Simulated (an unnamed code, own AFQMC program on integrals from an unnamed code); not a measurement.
**BC (doublet): AFQMC on the coupled-cluster ladder at distance B1–C2 = 2.794 Å, 6-31G**

Aim: compute BC (doublet) with auxiliary-field quantum Monte Carlo on the same integrals as coupled cluster, and set the energies side by side.

Method: 6-31G, frozen cores; program: unnamed code, Gaussian basis, and an in-house AFQMC program on its integrals; all values are calculated.

To be run: Full CI; PBE (unrestricted); r2SCAN (unrestricted); PBE0 (unrestricted); B3LYP (unrestricted); wB97M-V (unrestricted); CCSD(T) on UHF; B2PLYP (unrestricted); CCSDT(Q) on UHF; CCSDTQ on UHF; Phaseless AFQMC, first-order trial on UHF; Free-projection AFQMC, single-determinant trial on UHF; CCSD(T) on ROHF; Full CI; Full CI (quartet); CCSDT(Q) on ROHF; CCSDTQ on ROHF; Phaseless AFQMC, CISD trial on ROHF; Phaseless AFQMC, first-order trial on ROHF; Free-projection AFQMC, single-determinant trial on ROHF.

10 further runs of the same task are left out: 1 for a known fault of the program, 9 that didn't finish.

## Step 1: The system

The geometry derives from a PBE0/def2-TZVP stationary point (not a proven minimum). One bond is set to the value named and the two fragments are kept rigid.

2 atoms, charge 0, spin multiplicity 2.

Atoms are counted from 1 here; the program's logs count them from 0.

No contacts short enough for the rule that draws bonds.

Geometry (Å):

```
B     0.0000    0.0000    0.0000
C     0.0000    0.0000    2.7940
```

## Step 2: Full CI

The input, in.yaml:

```yaml
crystal:
  periodic: [false, false, false]
  atoms:
    - {symbol: B, position_ang: [0.000000, 0.000000, 0.000000]}
    - {symbol: C, position_ang: [0.000000, 0.000000, 2.794000]}
basis:
  gaussian: {orbitals: 6-31G}
magnetization: {spin_polarized: false, initial_magnetization: 1}
correlation: {method: fci, electrons: outside_noble_gas}
```

The run is started by

```
$ dft run in.yaml --threads 1 --pin off --events-out ev --progress --plain --max-ram 24576MiB --backend cuda --devices 0, --max-vram 18GiB
```

The program printed, cut to the lines that bear on the results:

```text
Functional definition: HF
  name "HF"
  cite "Fock, Z. Phys. 61, 126 (1930) doi:10.1007/BF01340294"
  parent pbe
[...]
397 factors; integrals over basis functions are off by at most 8.0e-8 eV
[...]
mean field -1690.63619899 eV, -62.1297343585 hartree, gradient 1.8e-6 eV, S^2 0.750000; 14 other end points of the search recorded, 0 dependent functions left out
[...]
determinant -1690.63619899 eV, -62.1297343585 hartree, with singles and doubles -1694.85492547 eV, -62.2847696973 hartree
determinant -1690.25232094 eV, -62.1156271004 hartree, with singles and doubles -1693.25357431 eV, -62.2259211273 hartree
determinant -1690.13149789 eV, -62.1111869353 hartree, with singles and doubles -1692.89255179 eV, -62.2126537946 hartree
determinant -1689.24698268 eV, -62.0786816008 hartree, with singles and doubles -1692.16079435 eV, -62.1857622045 hartree
determinant -1690.63619899 eV, -62.1297343585 hartree, with singles and doubles -1694.86131105 eV, -62.2850043627 hartree
unrestricted determinant -1692.60191619 eV, -62.2019731332 hartree, S^2 1.7704
2 core orbitals not correlated: weight in the atoms' cores, before any rotation towards them, 1.000 or more for the frozen orbitals, at most 0.000 for the correlated occupied ones
reference -1690.63619899 eV, -62.1297343585 hartree; 4, 3 occupied and 12, 13 virtual orbitals, 397 factors
state -1695.03119626 eV, -62.2912475293 hartree
Total energy: -1695.03119626 eV, -62.2912475293 hartree
```

Run time: 23 s. Hardware: 1 × NVIDIA H100 80GB HBM3 with 1 thread of AMD EPYC 7R13 (Zen 3), shared host; peak host memory 1.5 GiB.

From the report: 254,800 determinants, symmetry B1.

## Step 3: PBE (unrestricted)

The input, in.yaml:

```yaml
crystal:
  periodic: [false, false, false]
  atoms:
    - {symbol: B, position_ang: [0.000000, 0.000000, 0.000000]}
    - {symbol: C, position_ang: [0.000000, 0.000000, 2.794000]}
basis:
  gaussian: {orbitals: 6-31G}
magnetization: {spin_polarized: true, initial_magnetization: 1}
hamiltonian: {xc: {name: PBE}}
output: {orbitals: {seedname: orbitals}}
```

The run is started by

```
$ dft run in.yaml --threads 1 --pin off --events-out ev --progress --plain --max-ram 8192MiB --backend cpu
```

The program printed, cut to the lines that bear on the results:

```text
Functional definition: PBE
  name "PBE"
  cite "Perdew, Burke & Ernzerhof, Phys. Rev. Lett. 77, 3865 (1996) doi:10.1103/PhysRevLett.77.3865"
  parent pbe
[...]
253 factors; integrals over basis functions are off by at most 1.9e-4 eV
[...]
mean field -1698.49615190 eV, -62.4185823003 hartree, gradient 6.4e-6 eV, S^2 1.619798; 23 other end points of the search recorded, 0 dependent functions left out
reference -1698.49617751 eV, -62.4185832413 hartree; 6, 5 occupied and 12, 13 virtual orbitals, 253 factors
Total energy: -1698.49617751 eV, -62.4185832413 hartree
```

It took 2.5 s on 1 thread of AMD EPYC 7R13 (Zen 3), shared host; peak memory 1.5 GiB.

From the report: ⟨S²⟩ of the determinant 1.620 (pure doublet: 0.75). The determinant is far from a pure spin state, so its energy mixes those of several spin states (harmless only where they are near-degenerate, as at dissociation).

## Step 4: r2SCAN (unrestricted)

in.yaml: that of step 3 with these lines changed.

```diff
@@ -8,3 +8,2 @@
 magnetization: {spin_polarized: true, initial_magnetization: 1}
-hamiltonian: {xc: {name: PBE}}
-output: {orbitals: {seedname: orbitals}}
+hamiltonian: {xc: {name: r2SCAN}}
```

The command is unchanged.

The program printed, cut to the lines that bear on the results:

```text
Functional definition: r2SCAN
  name "r2SCAN"
  cite "Furness, Kaplan, Ning, Perdew & Sun, J. Phys. Chem. Lett. 11, 8208 (2020) doi:10.1021/acs.jpclett.0c02405"
  cite "Furness, Kaplan, Ning, Perdew & Sun, J. Phys. Chem. Lett. 11, 9248 (2020) doi:10.1021/acs.jpclett.0c03077"
  parent r2scan
[...]
253 factors; integrals over basis functions are off by at most 1.9e-4 eV
[...]
mean field -1699.87370756 eV, -62.4692065370 hartree, gradient 2.6e-6 eV, S^2 1.703330; 27 other end points of the search recorded, 0 dependent functions left out
reference -1699.87371395 eV, -62.4692067720 hartree; 6, 5 occupied and 12, 13 virtual orbitals, 253 factors
Total energy: -1699.87371395 eV, -62.4692067720 hartree
```

Run time: 7.5 s. Hardware: 1 thread of AMD EPYC 7R13 (Zen 3), shared host; peak memory 1.5 GiB.

From the report: ⟨S²⟩ of the determinant 1.703 (pure doublet: 0.75). The determinant is far from a pure spin state, so its energy mixes those of several spin states (harmless only where they are near-degenerate, as at dissociation).

## Step 5: PBE0 (unrestricted)

in.yaml: that of step 4 with these lines changed.

```diff
@@ -8,2 +8,3 @@
 magnetization: {spin_polarized: true, initial_magnetization: 1}
-hamiltonian: {xc: {name: r2SCAN}}
+hamiltonian: {xc: {name: PBE0}}
+output: {orbitals: {seedname: orbitals}}
```

Launched as before.

The program printed, cut to the lines that bear on the results:

```text
Functional definition: PBE0
  name "PBE0"
  cite "Adamo & Barone, J. Chem. Phys. 110, 6158 (1999) doi:10.1063/1.478522"
  cite "Perdew, Burke & Ernzerhof, Phys. Rev. Lett. 77, 3865 (1996) doi:10.1103/PhysRevLett.77.3865"
  parent pbe
[...]
253 factors; integrals over basis functions are off by at most 1.9e-4 eV
[...]
mean field -1698.57236267 eV, -62.4213829944 hartree, gradient 3.9e-6 eV, S^2 1.709393; 15 other end points of the search recorded, 0 dependent functions left out
reference -1698.57238078 eV, -62.4213836600 hartree; 6, 5 occupied and 12, 13 virtual orbitals, 253 factors
Total energy: -1698.57238078 eV, -62.4213836600 hartree
```

Wall time 2 s (1 thread of AMD EPYC 7R13 (Zen 3), shared host); peak memory 1.5 GiB.

From the report: ⟨S²⟩ of the determinant 1.709 (pure doublet: 0.75). The determinant is far from a pure spin state, so its energy mixes those of several spin states (harmless only where they are near-degenerate, as at dissociation).

## Step 6: B3LYP (unrestricted)

in.yaml: that of step 5 with these lines changed.

```diff
@@ -8,3 +8,2 @@
 magnetization: {spin_polarized: true, initial_magnetization: 1}
-hamiltonian: {xc: {name: PBE0}}
-output: {orbitals: {seedname: orbitals}}
+hamiltonian: {xc: {name: B3LYP}}
```

Launched as before.

The program printed, cut to the lines that bear on the results:

```text
Functional definition: B3LYP
  name "B3LYP"
  cite "Stephens, Devlin, Chabalowski & Frisch, J. Phys. Chem. 98, 11623 (1994) doi:10.1021/j100096a001"
  cite "Becke, Phys. Rev. A 38, 3098 (1988) doi:10.1103/PhysRevA.38.3098"
  cite "Lee, Yang & Parr, Phys. Rev. B 37, 785 (1988) doi:10.1103/PhysRevB.37.785"
  cite "Vosko, Wilk & Nusair, Can. J. Phys. 58, 1200 (1980) doi:10.1139/p80-159"
[...]
253 factors; integrals over basis functions are off by at most 1.9e-4 eV
[...]
mean field -1701.22095073 eV, -62.5187168103 hartree, gradient 6.7e-6 eV, S^2 1.667435; 11 other end points of the search recorded, 0 dependent functions left out
reference -1701.22113485 eV, -62.5187235767 hartree; 6, 5 occupied and 12, 13 virtual orbitals, 253 factors
Total energy: -1701.22113485 eV, -62.5187235767 hartree
```

Run time: 1.6 s. Hardware: 1 thread of AMD EPYC 7R13 (Zen 3), shared host; peak memory 1.5 GiB.

From the report: ⟨S²⟩ of the determinant 1.667 (pure doublet: 0.75). The determinant is far from a pure spin state, so its energy mixes those of several spin states (harmless only where they are near-degenerate, as at dissociation).

## Step 7: wB97M-V (unrestricted)

in.yaml: that of step 6 with these lines changed.

```diff
@@ -8,2 +8,3 @@
 magnetization: {spin_polarized: true, initial_magnetization: 1}
-hamiltonian: {xc: {name: B3LYP}}
+hamiltonian: {xc: {name: wB97M-V}}
+output: {orbitals: {seedname: orbitals}}
```

The command is unchanged.

The program printed, cut to the lines that bear on the results:

```text
Functional definition: wB97M-V
  name "wB97M-V"
  cite "Mardirossian & Head-Gordon, J. Chem. Phys. 144, 214110 (2016) doi:10.1063/1.4952647"
  cite "Becke, J. Chem. Phys. 107, 8554 (1997) doi:10.1063/1.475007"
  cite "Vydrov & Van Voorhis, J. Chem. Phys. 133, 244103 (2010) doi:10.1063/1.3521275"
  # Of w^i u^j: cxij and so on, Table III.
[...]
  gx(w, u) = 1 - cx + cx01*u + cx10*w
[...]
253 factors; integrals over basis functions are off by at most 1.9e-4 eV
78 factors; integrals over basis functions are off by at most 1.1e-5 eV
[...]
mean field -1700.28809993 eV, -62.4844351758 hartree, gradient 2.9e-6 eV, S^2 1.738857; 13 other end points of the search recorded, 0 dependent functions left out
reference -1700.28812341 eV, -62.4844360387 hartree; 6, 5 occupied and 12, 13 virtual orbitals, 253 factors
Total energy: -1700.28812341 eV, -62.4844360387 hartree
```

Wall time 7 s (1 thread of AMD EPYC 7R13 (Zen 3), shared host); peak memory 1.5 GiB.

From the report: ⟨S²⟩ of the determinant 1.739 (pure doublet: 0.75). The determinant is far from a pure spin state, so its energy mixes those of several spin states (harmless only where they are near-degenerate, as at dissociation).

## Step 8: CCSD(T) on UHF

in.yaml: that of step 7 with these lines changed.

```diff
@@ -8,3 +8,2 @@
 magnetization: {spin_polarized: true, initial_magnetization: 1}
-hamiltonian: {xc: {name: wB97M-V}}
-output: {orbitals: {seedname: orbitals}}
+correlation: {method: ccsd_t, electrons: outside_noble_gas, hamiltonian_folder: ham}
```

The run is started by

```
$ dft run in.yaml --threads 1 --pin off --events-out ev --progress --plain --max-ram 24576MiB --backend cuda --devices 0, --max-vram 18GiB
```

The program printed, cut to the lines that bear on the results:

```text
Functional definition: HF
  name "HF"
  cite "Fock, Z. Phys. 61, 126 (1930) doi:10.1007/BF01340294"
  parent pbe
[...]
253 factors; integrals over basis functions are off by at most 1.9e-4 eV
[...]
mean field -1692.60189635 eV, -62.2019724041 hartree, gradient 1.7e-6 eV, S^2 1.770369; 41 other end points of the search recorded, 0 dependent functions left out
determinant -1692.60189635 eV, -62.2019724041 hartree, with singles and doubles -1694.88154245 eV, -62.2857478530 hartree
[...]
second order -1.34074977 eV of doubles, -0.00000000 eV of singles
cycle   1  -2.31231053 eV  change    4.4e-6 eV  update   6.6e-6
[...]
cycle   8  -2.31228107 eV  change    4.9e-6 eV  update   1.7e-6
perturbative correction -0.07218402 eV, -0.0026527137 hartree
WARN: in the space of 8 natural orbitals, full CI finds another state of this spin 0.154 eV below this run's state, or below the method's energy where it doesn't find this run's state
WARN: the results are in doubt because among natural orbitals full CI differs from the method by +0.215 eV
Total energy: -1694.98636143 eV, -62.2895998797 hartree
In doubt: among natural orbitals full CI differs from the method by +0.215 eV
```

Wall time 22 s (1 × NVIDIA H100 80GB HBM3 with 1 thread of AMD EPYC 7R13 (Zen 3), shared host); peak host memory 1.5 GiB.

From the report: ⟨S²⟩ of the determinant 1.770 (pure doublet: 0.75); correlation -2.3845 eV; T1 0.031; largest double amplitude 0.14. The determinant is far from a pure spin state, so its energy mixes those of several spin states (harmless only where they are near-degenerate, as at dissociation). The program marks this result as in doubt; its last lines say why.

This run also writes the integrals to the folder ham.

## Step 9: B2PLYP (unrestricted)

in.yaml: that of step 8 with these lines changed.

```diff
@@ -8,2 +8,3 @@
 magnetization: {spin_polarized: true, initial_magnetization: 1}
-correlation: {method: ccsd_t, electrons: outside_noble_gas, hamiltonian_folder: ham}
+hamiltonian: {xc: {name: B2PLYP}}
+correlation: {electrons: outside_noble_gas}
```

The run is started by

```
$ dft run in.yaml --threads 1 --pin off --events-out ev --progress --plain --max-ram 8192MiB --backend cpu
```

The program printed, cut to the lines that bear on the results:

```text
Functional definition: B2PLYP
  name "B2PLYP"
  cite "Grimme, J. Chem. Phys. 124, 034108 (2006) doi:10.1063/1.2148954"
  cite "Becke, Phys. Rev. A 38, 3098 (1988) doi:10.1103/PhysRevA.38.3098"
  cite "Lee, Yang & Parr, Phys. Rev. B 37, 785 (1988) doi:10.1103/PhysRevB.37.785"
[...]
253 factors; integrals over basis functions are off by at most 1.9e-4 eV
[...]
mean field -1698.29747819 eV, -62.4112811759 hartree, gradient 1.1e-6 eV, S^2 1.760236; 12 other end points of the search recorded, 0 dependent functions left out
2 core orbitals not correlated: weight in the atoms' cores, before any rotation towards them, 1.000 or more for the frozen orbitals, at most 0.000 for the correlated occupied ones
reference -1698.29759269 eV, -62.4112853837 hartree; 4, 3 occupied and 12, 13 virtual orbitals, 253 factors
second order -1.89669710 eV of doubles, -0.00000000 eV of singles
Total energy: -1698.80970090 eV, -62.4301050136 hartree
```

Wall time 2.2 s (1 thread of AMD EPYC 7R13 (Zen 3), shared host); peak memory 1.5 GiB.

From the report: ⟨S²⟩ of the determinant 1.760 (pure doublet: 0.75). The determinant is far from a pure spin state, so its energy mixes those of several spin states (harmless only where they are near-degenerate, as at dissociation).

## Step 10: CCSDT(Q) on UHF

in.yaml: that of step 9 with these lines changed.

```diff
@@ -8,3 +8,2 @@
 magnetization: {spin_polarized: true, initial_magnetization: 1}
-hamiltonian: {xc: {name: B2PLYP}}
-correlation: {electrons: outside_noble_gas}
+correlation: {method: ccsdt_q, electrons: outside_noble_gas}
```

The run is started by

```
$ dft run in.yaml --threads 1 --pin off --events-out ev --progress --plain --max-ram 24576MiB --backend cuda --devices 0, --max-vram 18GiB
```

The program printed, cut to the lines that bear on the results:

```text
Functional definition: HF
  name "HF"
  cite "Fock, Z. Phys. 61, 126 (1930) doi:10.1007/BF01340294"
  parent pbe
[...]
397 factors; integrals over basis functions are off by at most 8.0e-8 eV
[...]
mean field -1692.60191619 eV, -62.2019731332 hartree, gradient 1.8e-6 eV, S^2 1.770368; 40 other end points of the search recorded, 0 dependent functions left out
determinant -1692.60191619 eV, -62.2019731332 hartree, with singles and doubles -1694.88157578 eV, -62.2857490778 hartree
[...]
second order -1.34076159 eV of doubles, -0.00000000 eV of singles
cycle   1  -1.83315785 eV  change   -4.9e-1 eV  update   7.8e-2
[...]
cycle  28  -2.65479086 eV  change   -4.0e-8 eV  update   2.9e-8
perturbative correction -0.12133910 eV, -0.0044591298 hartree
WARN: in the space of 8 natural orbitals, full CI finds another state of this spin 0.172 eV below this run's state, or below the method's energy where it doesn't find this run's state
WARN: the results are in doubt because among natural orbitals full CI differs from the method by +0.505 eV
Total energy: -1695.37804616 eV, -62.3039940278 hartree
In doubt: among natural orbitals full CI differs from the method by +0.505 eV
```

Wall time 31 s (1 × NVIDIA H100 80GB HBM3 with 1 thread of AMD EPYC 7R13 (Zen 3), shared host); peak host memory 1.5 GiB.

From the report: ⟨S²⟩ of the determinant 1.770 (pure doublet: 0.75); correlation -2.7761 eV; T1 0.085; largest double amplitude 0.64. The determinant is far from a pure spin state, so its energy mixes those of several spin states (harmless only where they are near-degenerate, as at dissociation). The program marks this result as in doubt; its last lines say why.

## Step 11: CCSDTQ on UHF

in.yaml: that of step 10 with these lines changed.

```diff
@@ -8,2 +8,2 @@
 magnetization: {spin_polarized: true, initial_magnetization: 1}
-correlation: {method: ccsdt_q, electrons: outside_noble_gas}
+correlation: {method: ccsdtq, electrons: outside_noble_gas}
```

The command is unchanged.

The program printed, cut to the lines that bear on the results:

```text
Functional definition: HF
  name "HF"
  cite "Fock, Z. Phys. 61, 126 (1930) doi:10.1007/BF01340294"
  parent pbe
[...]
397 factors; integrals over basis functions are off by at most 8.0e-8 eV
[...]
mean field -1692.60191619 eV, -62.2019731332 hartree, gradient 1.8e-6 eV, S^2 1.770368; 40 other end points of the search recorded, 0 dependent functions left out
determinant -1692.60191619 eV, -62.2019731332 hartree, with singles and doubles -1694.88157578 eV, -62.2857490778 hartree
[...]
second order -1.34076159 eV of doubles, -0.00000000 eV of singles
cycle   1  -1.83315869 eV  change   -4.9e-1 eV  update   7.8e-2
[...]
the amplitudes didn't converge, or were refused; trying again from the screening CCSD amplitudes
[...]
cycle 150  -2.22377140 eV  change    1.0e-7 eV  update   2.0e-7
WARN: the amplitudes ended 0.089 eV above the screening CCSD of this reference; a lower solution may exist
WARN: in the space of 8 natural orbitals, full CI finds another state of this spin 0.158 eV below this run's state, or below the method's energy where it doesn't find this run's state
Total energy: -1694.82568759 eV, -62.2836952249 hartree
```

Wall time 77 s (1 × NVIDIA H100 80GB HBM3 with 1 thread of AMD EPYC 7R13 (Zen 3), shared host); peak host memory 1.5 GiB.

From the report: ⟨S²⟩ of the determinant 1.770 (pure doublet: 0.75); correlation -2.2238 eV; T1 0.038; largest double amplitude 0.32. The determinant is far from a pure spin state, so its energy mixes those of several spin states (harmless only where they are near-degenerate, as at dissociation). The report marks this result as in doubt.

## Step 12: Phaseless AFQMC, first-order trial on UHF (settings varied)

It reads the integrals that the CCSD(T) run on this determinant wrote.

The run is started by

```
$ afqmc ham --method phaseless --trial mp1 --walkers 160 --populations 1 --least-time 40 --time-step 0.01 --steps-per-block 50 --equilibration-blocks 6 --max-blocks 80 --target-error 0.00128 --factor-cut 0.0001 --start determinant --seed 5953 --release-times 0.5,1,2 --release-step 0.1 --release-every 2 --taylor-order 6
```

The program printed:

```text
orbitals 16  electrons 4 3  factors 72 of 253
reference energy -62.20197240 Eh
CCSD correlation -0.08497300 Eh in 30 cycles, weight of the determinant in the CISD state 0.8427
energy of the start -62.251244 Eh
 block  time / (1/Eh)  mean weight  energy / Eh
     1     0.500  0.9997  -62.263146
     2     1.000  1.0009  -62.269509
     3     1.500  0.9988  -62.274261
     4     2.000  1.0006  -62.274470
     5     2.500  0.9997  -62.275728
     6     3.000  1.0006  -62.276156
     7     3.500  1.0008  -62.279536
     8     4.000  1.0009  -62.283413
     9     4.500  1.0008  -62.279967
    10     5.000  1.0011  -62.291385
    11     5.500  0.9990  -62.288990
    13     6.500  1.0004  -62.292579
    15     7.500  0.9995  -62.289595
    17     8.500  0.9995  -62.286270
    19     9.500  0.9999  -62.285997
    21    10.500  1.0010  -62.282948
    23    11.500  0.9993  -62.283713
    25    12.500  0.9998  -62.283630
    27    13.500  0.9998  -62.285474
    29    14.500  0.9998  -62.282113
    31    15.500  1.0003  -62.285506
    33    16.500  0.9992  -62.279032
    35    17.500  0.9992  -62.283833
    37    18.500  1.0002  -62.286585
    39    19.500  0.9988  -62.285551
    41    20.500  1.0004  -62.284621
    43    21.500  1.0017  -62.286313
    45    22.500  0.9999  -62.282191
    47    23.500  1.0015  -62.277271
    49    24.500  1.0004  -62.280759
    51    25.500  1.0007  -62.285991
    53    26.500  0.9998  -62.283859
    55    27.500  1.0011  -62.280126
    57    28.500  0.9948  -62.286731
    59    29.500  1.0015  -62.284235
    61    30.500  1.0011  -62.285135
    63    31.500  1.0002  -62.284084
    65    32.500  0.9985  -62.286413
    67    33.500  0.9999  -62.284815
    69    34.500  0.9995  -62.285336
    71    35.500  0.9989  -62.290018
    73    36.500  0.9978  -62.288228
    75    37.500  1.0024  -62.282506
    77    38.500  1.0011  -62.289305
    79    39.500  1.0004  -62.290736
    81    40.500  0.9986  -62.288188
    83    41.500  0.9995  -62.291558
    85    42.500  1.0009  -62.291156
blocks merged  error / Eh  count
     1  0.000426  80
     2  0.000533  40
     4  0.000669  20
     8  0.000807  10
released: time / (1/Eh)  energy / Eh  error  mean overlap
  0.50  -62.285725  0.000567  1.0082
  1.00  -62.286311  0.000535  1.0126
  2.00  -62.287234  0.000641  1.0207
energy -62.285230 +/- 0.000669 Eh
```

Energy -1694.8675 ± 0.0182 eV. The run doesn't count as converged. Caveats: constraint bias not in the error; error not settled; large difference; lower state. The error still grows with block length (0.0145 to 0.0220 eV), so the bar may be too small.

(Part 1 of 2 ends here.)
